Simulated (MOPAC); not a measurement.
Job for MOPAC: PM7 on CHN (SMILES C#N), a point of a bond scan (R = 1.440 Å).

```
PM7 1SCF PRECISE CHARGE=0 THREADS=1
CHN

C     -0.00000000 1    -0.00000000 1    -0.49688465 1
N      0.00000000 1     0.00000000 1     0.64927711 1
H      0.00000000 1     0.00000000 1    -1.93699340 1
```

The log:

```
*******************************************************************************
 **                                                                           **
 **                              MOPAC v23.2.5                                **
 **                                                                           **
 *******************************************************************************
 ** MOPAC's Digital Object Identifier: https://doi.org/10.5281/zenodo.6511958 **
 **                                                                           **
 ** Please cite the open-source release paper for use of this MOPAC version:  **
 ** J. E. Moussa and J. J. P. Stewart (2026)                                  **
 ** MOPAC: An open-source semiempirical molecular orbital program             **
 ** J. Open Source Softw., 11(119), 8025, https://doi.org/10.21105/joss.08025 **
 *******************************************************************************

                              PM7 CALCULATION RESULTS

 *******************************************************************************
 *  PM7        - The PM7 Hamiltonian to be used
 *
 *
 *
 *                 CHARGE ON SYSTEM = 0
 *
 *
 *
 *  PRECISE    - TIGHTER CRITERIA TO BE USED
 *  1SCF       - DO 1 SCF AND THEN STOP
 *  THREADS=1  - MULTI-THREADING NOT USED
 *  T=         - A TIME OF 172800.0 SECONDS REQUESTED
 *  DUMP=N     - RESTART FILE WRITTEN EVERY 7200.0 SECONDS REQUESTED
 *******************************************************************************
PM7 1SCF PRECISE CHARGE=0 THREADS=1
 CHN

   ATOM   CHEMICAL          X               Y               Z
  NUMBER   SYMBOL      (ANGSTROMS)     (ANGSTROMS)     (ANGSTROMS)

     1       C         -0.00000000  *  -0.00000000  *  -0.49688465  *
     2       N          0.00000000  *   0.00000000  *   0.64927711  *
     3       H          0.00000000  *   0.00000000  *  -1.93699340  *



          CARTESIAN COORDINATES

    NO.       ATOM           X           Y           Z

     1         C         -0.0000     -0.0000     -0.4969
     2         N          0.0000      0.0000      0.6493
     3         H          0.0000      0.0000     -1.9370

 General Reference for PM7:
 "Optimization of Parameters for Semiempirical Methods VI: More Modifications to the
 NDDO Approximations and Re-optimization of Parameters", J. J. P. Stewart, J. Mol. Mod., 1:32, 19 (2013)
 https://link.springer.com/article/10.1007/s00894-012-1667-x

           Empirical Formula: C H N  =     3 atoms



      MOLECULAR POINT GROUP   :   C*v


      RHF CALCULATION, NO. OF DOUBLY OCCUPIED LEVELS = 5


 -------------------------------------------------------------------------------
 PM7 1SCF PRECISE CHARGE=0 THREADS=1
 CHN



     1SCF WAS SPECIFIED, SO BFGS WAS NOT USED
     SCF FIELD WAS ACHIEVED


                              PM7 CALCULATION
                                                       MOPAC v23.2.5 Linux




          FINAL HEAT OF FORMATION =         63.61783 KCAL/MOL =     266.17700 KJ/MOL


          COSMO AREA              =         63.43 SQUARE ANGSTROMS
          COSMO VOLUME            =         45.19 CUBIC ANGSTROMS

          IONIZATION POTENTIAL    =         12.961162 EV
          HOMO LUMO ENERGIES (EV) =        -12.961  1.455
          NO. OF FILLED LEVELS    =          5
          MOLECULAR WEIGHT        =         27.0256         POINT GROUP:  C*v

          MOLECULAR DIMENSIONS (Angstroms)

            Atom       Atom       Distance
            H     3    N     2     2.58627
            H     3    N     2     0.00000
            C     1    N     2     0.00000


          SCF CALCULATIONS        =          1





   ATOM   CHEMICAL          X               Y               Z
  NUMBER   SYMBOL      (ANGSTROMS)     (ANGSTROMS)     (ANGSTROMS)

     1       C         -0.00000000  *  -0.00000000  *  -0.49688465  *
     2       N          0.00000000  *   0.00000000  *   0.64927711  *
     3       H          0.00000000  *   0.00000000  *  -1.93699340  *

                             CARTESIAN COORDINATES

   1    C       -0.000000000    -0.000000000    -0.496884650
   2    N        0.000000000     0.000000000     0.649277110
   3    H        0.000000000     0.000000000    -1.936993400


           Empirical Formula: C H N  =     3 atoms



      MOLECULAR POINT GROUP   :   C*v


                  EIGENVALUES
 -34.85310 -18.12142 -13.62710 -13.62710 -12.96116   1.45499   1.47194   1.47194
   6.06544


              NET ATOMIC CHARGES AND DIPOLE CONTRIBUTIONS

  ATOM NO.   TYPE          CHARGE      No. of ELECS.   s-Pop       p-Pop
    1          C          -0.053574        4.0536     1.23928     2.81430
    2          N          -0.251965        5.2520     1.82481     3.42715
    3          H           0.305539        0.6945     0.69446
 DIPOLE           X         Y         Z       TOTAL
 POINT-CHG.     0.000     0.000    -3.501     3.501
 HYBRID         0.000    -0.000    -0.281     0.281
 SUM            0.000    -0.000    -3.781     3.781


          ATOMIC ORBITAL ELECTRON POPULATIONS

     Atom    s        px        py        pz
    1  C   1.23928   0.90679   0.90679   1.00071
    2  N   1.82481   1.09321   1.09321   1.24074
    3  H   0.69446

 **********************
 *                    *
 * JOB ENDED NORMALLY *
 *                    *
 **********************




 == MOPAC DONE ==
```

The run finished.

Cost: roughly 0.020 core-seconds.
